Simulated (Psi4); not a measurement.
**A workflow on H2S (hydrogen sulfide)**

Wanted: a structure relaxation (singlet H2S, M06-2X/def2-SVP), then a single-point energy (doublet H2S+, UM06-2X/def2-SVP), then a structure relaxation (doublet H2S+, UM06-2X/def2-SVP), then the energy (singlet H2S, M06-2X/def2-SVP) of H2S. 

The calculation is run with Psi4 1.11.

**Measured values to compare with.**

From NIST CCCBDB, for the gas: adiabatic ionisation energy 10.46 eV; dipole moment 0.97 D.

How close the calculation comes is told below.

## 1. The system as given

H2S: 3 atoms, total charge 0, spin state singlet. SMILES: `S`. All atoms were displaced at random from a relaxed shape. The run starts from this shape.

Bond lengths: S1–H2 1.498 Å, S1–H3 1.361 Å. Angles: H2–S1–H3 90.6°.

## 2. A structure relaxation at M06-2X/def2-SVP (density fitting) (run 1)

Contents of job.in:

```
memory 1600 mb

molecule molecule1 {
  S
  H 1 r2
  H 1 r3 2 a3

  r2 = 1.497915
  r3 = 1.361292
  a3 = 90.57408
  units angstrom
  symmetry c1
}

set globals {
  basis def2-SVP
}

optimize("m06-2x")
print_variables()
```

Launch:

```bash
$ psi4 job.in job.out -n 1
```

job.out:

```text
[...]
  Running in c1 symmetry.
[...]
  Nuclear repulsion =   12.132267144481785
[...]
  Multiplicity = 1
[...]
  Nalpha       = 9
  Nbeta        = 9
[...]
    Number of basis functions: 28
[...]
   @DF-RKS iter   1:  -399.19783139392445   -2.29377e-01   7.74421e-03 DIIS/ADIIS
[...]
   @DF-RKS iter   6:  -399.23950590685308   -2.27374e-13   1.71428e-09 DIIS
[...]
    Orbital Energies [Eh]
    ---------------------
    Doubly Occupied:
       1A    -89.896453     2A     -8.261057     3A     -6.184496
       4A     -6.182471     5A     -6.177571     6A     -0.819364
       7A     -0.497581     8A     -0.417218     9A     -0.309840
[...]
  @DF-RKS Final Energy:  -399.23950590685308
   => Energetics <=
    Nuclear Repulsion Energy =             12.8590465061160533
    One-Electron Energy =                -576.5916016855878752
    Two-Electron Energy =                 176.9988593966031374
    DFT Exchange-Correlation Energy =     -12.5058101239844817
    Empirical Dispersion Energy =           0.0000000000000000
    VV10 Nonlocal Energy =                  0.0000000000000000
    Total Energy =                       -399.2395059068530827
[...]
 Multipole Moments:
 ------------------------------------------------------------------------------------
     Multipole            Electronic (a.u.)      Nuclear  (a.u.)        Total (a.u.)
 ------------------------------------------------------------------------------------
 L = 1.  Multiply by 2.5417464519 to convert [e a0] to [Debye]
 Dipole X            :          0.8048459           -1.1843040           -0.3794581
 Dipole Y            :          0.7737314           -1.1383058           -0.3645744
 Dipole Z            :          0.0000000            0.0000000            0.0000000
 Magnitude           :                                                    0.5262157
[...]
  -Total Gradient:
     Atom            X                  Y                   Z
    ------   -----------------  -----------------  -----------------
       1        0.000009274757     0.000215719508     0.000000000000
       2        0.000009414474    -0.000205888654    -0.000000000000
       3        0.000003847088     0.000001967936    -0.000000000000
[...]
    Final optimized geometry and variables:
    Molecular point group: c1
    Full point group: Cs
    Geometry (in Angstrom), charge = 0, multiplicity = 1:
    S
    H             1          r2
    H             1          r3      2          a3
    a3        =   92.2866438837
    r2        =    1.3456011015
    r3        =    1.3452060768
  Variable Map:
  ----------------------------------------------------------------------------
  "CURRENT ENERGY"              =>    -399.239505906853
[...]
```

The script printed:

```text
Optimizer: Optimization complete!
```

Wall time 8.4 s (1 thread of Intel Xeon Platinum 8488C (Sapphire Rapids), shared host); peak memory 0.35 GiB.

The path in brief:

| step | energy from the first frame kept (eV) | largest force (eV/Å) |
| --- | --- | --- |
| 0 | 0.0000 | 2.9257 |
| 1 | -0.2511 | 0.1333 |
| 2 | -0.2519 | 0.0522 |
| 3 | -0.2519 | 0.0243 |
| 4 | -0.2519 | 0.0111 |

After the run. Bond lengths: S1–H2 1.346 Å, S1–H3 1.345 Å. Angles: H2–S1–H3 92.3°.

## 3. The doublet cation: a single-point energy at UM06-2X/def2-SVP (density fitting) (run 2)

Contents of run.py:

```python
import psi4

psi4.set_memory(1600000000)
psi4.set_num_threads(1)
psi4.set_output_file('psi4.out', False)

mol = psi4.geometry("""
1 2
S      0.499087    -0.277418     0.200728
H      0.111318     1.010193     0.152403
H     -0.615358    -0.692718    -0.427857
""")

psi4.set_options({
    'reference': 'uks',
})

E, wfn = psi4.energy('m06-2x/def2-SVP', molecule=mol, return_wfn=True)
print('E =', round(E, 9))
for k, v in sorted(psi4.core.scalar_variables().items()):
    print(f'{k:45s} {v:18.10f}')
```

Launch:

```bash
$ python run.py
```

psi4.out:

```text
[...]
  Running in cs symmetry.
[...]
  Nuclear repulsion =   12.859044158149462
[...]
  Multiplicity = 2
[...]
  Nalpha       = 9
  Nbeta        = 8
[...]
    Number of basis functions: 28
[...]
   @DF-UKS iter   1:  -398.84784507104990    2.00259e-01   5.31043e-03 DIIS/ADIIS
[...]
   @DF-UKS iter   8:  -398.85925889334970   -2.41073e-09   1.63611e-07 DIIS
[...]
   @S^2 Observed:                7.536634591E-01
[...]
    Orbital Energies [Eh]
    ---------------------
    Alpha Occupied:
       1Ap   -90.308956     2Ap    -8.668014     1App   -6.600694
       3Ap    -6.587402     4Ap    -6.585170     5Ap    -1.200352
       6Ap    -0.839799     7Ap    -0.768693     2App   -0.709110
    Alpha Virtual:
       8Ap    -0.219682     9Ap    -0.191968    10Ap     0.090939
      11Ap     0.103424    12Ap     0.196937    13Ap     0.275852
       3App    0.290298     4App    0.301930     5App    0.387688
      14Ap     0.456382    15Ap     0.498876    16Ap     0.655733
      17Ap     0.761366    18Ap     1.217419     6App    1.224231
       7App    1.326068    19Ap     1.396787    20Ap     1.861738
[...]
  @DF-UKS Final Energy:  -398.85925889334970
   => Energetics <=
    Nuclear Repulsion Energy =             12.8590441581494623
    One-Electron Energy =                -569.7455222609423799
    Two-Electron Energy =                 170.3666206401911438
    DFT Exchange-Correlation Energy =     -12.3394014307479356
    Empirical Dispersion Energy =           0.0000000000000000
    VV10 Nonlocal Energy =                  0.0000000000000000
    Total Energy =                       -398.8592588933497041
[...]
 Multipole Moments:
 ------------------------------------------------------------------------------------
     Multipole            Electronic (a.u.)      Nuclear  (a.u.)        Total (a.u.)
 ------------------------------------------------------------------------------------
 L = 1.  Multiply by 2.5417464519 to convert [e a0] to [Debye]
 Dipole X            :          0.7747894           -1.4494865           -0.6746971
 Dipole Y            :         -0.4130544            0.7728559            0.3598015
 Dipole Z            :          0.0000000            0.0000000            0.0000000
 Magnitude           :                                                    0.7646393
[...]
```

On the terminal:

```text
E = -398.859258893
CURRENT ENERGY                                   -398.8592588933
CURRENT REFERENCE ENERGY                         -398.8592588933
DD SOLVATION ENERGY                                 0.0000000000
DFT FUNCTIONAL TOTAL ENERGY                      -398.8592588933
DFT TOTAL ENERGY                                 -398.8592588933
DFT VV10 ENERGY                                     0.0000000000
DFT XC ENERGY                                     -12.3394014307
GRID ELECTRONS ALPHA                                9.0000006430
GRID ELECTRONS BETA                                 8.0000006830
GRID ELECTRONS TOTAL                               17.0000013260
NUCLEAR REPULSION ENERGY                           12.8590441581
ONE-ELECTRON ENERGY                              -569.7455222609
PCM POLARIZATION ENERGY                             0.0000000000
PE ENERGY                                           0.0000000000
SCF ITERATION ENERGY                             -398.8592588933
SCF ITERATIONS                                      8.0000000000
SCF TOTAL ENERGY                                 -398.8592588933
TWO-ELECTRON ENERGY                               170.3666206402
XC GRID RADIAL POINTS                              75.0000000000
XC GRID SPHERICAL POINTS                          302.0000000000
XC GRID TOTAL POINTS                            64768.0000000000
```

Run time: 3.3 s. Hardware: 1 thread of Intel Xeon Platinum 8488C (Sapphire Rapids), shared host; peak memory 0.33 GiB.

## 4. The doublet cation: a geometry optimisation at UM06-2X/def2-SVP (density fitting) (run 3)

Contents of h2s.in:

```
memory 1600 MB

molecule {
  1 2
  S      0.499087    -0.277418     0.200728
  H      0.111318     1.010193     0.152403
  H     -0.615358    -0.692718    -0.427857
  units angstrom
  symmetry c1
}

set basis def2-SVP
set reference uks

E = opt("m06-2x")
```

Launch:

```bash
$ psi4 h2s.in h2s.out -n 1
```

h2s.out (excerpt; [...] marks lines left out):

```text
[...]
  Running in c1 symmetry.
[...]
  Nuclear repulsion =   12.859044158149462
[...]
  Multiplicity = 2
[...]
  Nalpha       = 9
  Nbeta        = 8
[...]
    Number of basis functions: 28
[...]
   @DF-UKS iter   1:  -398.84784507097902    2.00259e-01   4.19827e-03 ADIIS/DIIS
[...]
   @DF-UKS iter   6:  -398.85974011010285   -2.84217e-13   3.88918e-09 DIIS
[...]
   @S^2 Observed:                7.537680536E-01
[...]
  @DF-UKS Final Energy:  -398.85974011010285
   => Energetics <=
    Nuclear Repulsion Energy =             12.6620304584185934
    One-Electron Energy =                -569.3924795600139532
    Two-Electron Energy =                 170.2046428117664618
    DFT Exchange-Correlation Energy =     -12.3339338202739661
    Empirical Dispersion Energy =           0.0000000000000000
    VV10 Nonlocal Energy =                  0.0000000000000000
    Total Energy =                       -398.8597401101028481
[...]
 Multipole Moments:
 ------------------------------------------------------------------------------------
     Multipole            Electronic (a.u.)      Nuclear  (a.u.)        Total (a.u.)
 ------------------------------------------------------------------------------------
 L = 1.  Multiply by 2.5417464519 to convert [e a0] to [Debye]
 Dipole X            :          0.7637430           -1.4508758           -0.6871328
 Dipole Y            :         -0.4070001            0.7731739            0.3661739
 Dipole Z            :          0.0000000           -0.0000000            0.0000000
 Magnitude           :                                                    0.7786108
[...]
  -Total Gradient:
     Atom            X                  Y                   Z
    ------   -----------------  -----------------  -----------------
       1        0.000148147255    -0.000078293354     0.000000000000
       2        0.000106869841    -0.000035574428    -0.000000000000
       3        0.000088388255    -0.000069151094     0.000000000000
[...]
    Final optimized geometry and variables:
    Molecular point group: c1
    Full point group: Cs
    Geometry (in Angstrom), charge = 1, multiplicity = 2:
    S            0.048828456241    -0.026020759542     0.000000000000
    H           -0.305288078565     1.293245839310     0.000000000000
    H           -1.243737623664    -0.467767656607    -0.000000000000
    Psi4 run time: 0:00:06.39
[...]
```

The script printed:

```text
Optimizer: Optimization complete!
```

Wall time 7.5 s (1 thread of Intel Xeon Platinum 8488C (Sapphire Rapids), shared host); peak memory 0.36 GiB.

The path in brief:

| step | energy from the first frame kept (eV) | largest force (eV/Å) |
| --- | --- | --- |
| 0 | 0.0000 | 0.5987 |
| 1 | -0.0130 | 0.0243 |
| 2 | -0.0131 | 0.0086 |

After the run. Bond lengths: S1–H2 1.366 Å, S1–H3 1.366 Å. Angles: H2–S1–H3 93.8°.

## 5. The energy at M06-2X/def2-SVP (density fitting) (run 4)

Contents of h2s.in:

```
memory 1600 mb

molecule {
  0 1
  S      0.499129    -0.277429     0.200749
  H      0.121040     1.034547     0.160353
  H     -0.626413    -0.716734    -0.436459
  symmetry c1
}

set basis def2-SVP
set reference rks

energy_value, wavefunction = energy('m06-2x', return_wfn=True)
```

Launch:

```bash
$ psi4 h2s.in h2s.out -n 1
```

h2s.out:

```text
[...]
  Running in c1 symmetry.
[...]
  Nuclear repulsion =   12.662027823249577
[...]
  Multiplicity = 1
[...]
  Nalpha       = 9
  Nbeta        = 9
[...]
    Number of basis functions: 28
[...]
   @DF-RKS iter   1:  -399.20991481779328   -1.83007e-01   7.54337e-03 ADIIS/DIIS
[...]
   @DF-RKS iter   6:  -399.23902020760318   -2.12553e-08   6.83438e-07 DIIS
[...]
    Orbital Energies [Eh]
    ---------------------
    Doubly Occupied:
       1A    -89.898523     2A     -8.262415     3A     -6.185867
       4A     -6.183797     5A     -6.178919     6A     -0.814356
       7A     -0.495624     8A     -0.413829     9A     -0.309420
[...]
  @DF-RKS Final Energy:  -399.23902020760318
   => Energetics <=
    Nuclear Repulsion Energy =             12.6620278232495771
    One-Electron Energy =                -576.2079134049279219
    Two-Electron Energy =                 176.8069325076423013
    DFT Exchange-Correlation Energy =     -12.5000671335670592
    Empirical Dispersion Energy =           0.0000000000000000
    VV10 Nonlocal Energy =                  0.0000000000000000
    Total Energy =                       -399.2390202076031755
[...]
 Multipole Moments:
 ------------------------------------------------------------------------------------
     Multipole            Electronic (a.u.)      Nuclear  (a.u.)        Total (a.u.)
 ------------------------------------------------------------------------------------
 L = 1.  Multiply by 2.5417464519 to convert [e a0] to [Debye]
 Dipole X            :          0.9855076           -1.4508763           -0.4653686
 Dipole Y            :         -0.5251785            0.7731748            0.2479963
 Dipole Z            :         -0.0000000           -0.0000000           -0.0000000
 Magnitude           :                                                    0.5273235
[...]
```

Wall time 2.6 s (1 thread of Intel Xeon Platinum 8488C (Sapphire Rapids), shared host); peak memory 0.33 GiB.

## 6. Summary of results

| quantity | value |
| --- | --- |
| run 1, M06-2X/def2-SVP: total energy at the end | -399.23951 Eh |
| run 1, M06-2X/def2-SVP: dipole moment | 1.34 D |
| run 1, M06-2X/def2-SVP: HOMO energy | -8.43 eV |
| run 1, M06-2X/def2-SVP: LUMO energy | 2.24 eV |
| run 1, M06-2X/def2-SVP: HOMO–LUMO gap | 10.67 eV |
| doublet cation, run 2: total energy | -398.85926 Eh |
| doublet cation, run 2: HOMO energy (highest over α and β) | -19.30 eV |
| doublet cation, run 2: LUMO energy (lowest over α and β) | -12.15 eV |
| doublet cation, run 2: ⟨S²⟩ | 0.754 |
| doublet cation, run 3: total energy at the end | -398.85974 Eh |
| doublet cation, run 3: HOMO energy (highest over α and β) | -19.25 eV |
| doublet cation, run 3: LUMO energy (lowest over α and β) | -12.10 eV |
| doublet cation, run 3: ⟨S²⟩ | 0.754 |
| run 4, M06-2X/def2-SVP: total energy | -399.23902 Eh |
| run 4, M06-2X/def2-SVP: HOMO energy | -8.42 eV |
| run 4, M06-2X/def2-SVP: LUMO energy | 2.15 eV |
| run 4, M06-2X/def2-SVP: HOMO–LUMO gap | 10.57 eV |
| adiabatic ionisation energy (to the doublet cation, no zero-point term) | 10.334 eV |

In words: The adiabatic ionisation energy (to the doublet cation, no zero-point term) is 10.33 eV (997 kJ/mol). The measured adiabatic value is 10.46 eV (NIST CCCBDB), which includes the change in zero-point energy. The optimisation (run 1, M06-2X/def2-SVP) took 5 steps and changed the energy by -0.252 eV. At M06-2X/def2-SVP: The measured dipole moment is 0.97 D (NIST CCCBDB); the computed value is 0.37 D (38 %) too high. The optimisation (doublet cation, run 3) took 3 steps and changed the energy by -0.013 eV.
